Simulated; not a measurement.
With plane-wave PAW HSE06, ZnF2 in the rutile structure (P4_2/mnm) relaxes to a = 4.741 Å, c = 3.142 Å. Zn has 6 nearest neighbours from 2.04 Å (octahedral); F has 3 nearest neighbours from 2.04 Å (trigonal planar).

It is gapped at this level: 6.10 eV (indirect). The valence maximum lies at R and the conduction minimum at Γ.

The bulk modulus is 1020 kbar. Bader charges are Zn +1.55, F -0.77 e.

Measured, for comparison: gap (eV) 7.50 [temperature not stated; as given in Dominik Kurzydłowski, Anna Oleksiak, Sharad Babu Pillai et al., Inorganic Chemistry (2020), arXiv:1912.01850] against 6.10; a (Å) 4.704 [room temperature; as given in Dominik Kurzydłowski, Anna Oleksiak, Sharad Babu Pillai et al., Inorganic Chemistry (2020), arXiv:1912.01850] against 4.741; c (Å) 3.134 [room temperature; as given in Dominik Kurzydłowski, Anna Oleksiak, Sharad Babu Pillai et al., Inorganic Chemistry (2020), arXiv:1912.01850] against 3.142. The calculation is for a static lattice.

The HSE06 relaxation kept the symmetry of its start. The hybrid was solved on a coarse mesh, the path and, where they were found, the r²SCAN edge points; its band edges are the extreme levels among these.

Potentials: the later of the program's two PAW sets.
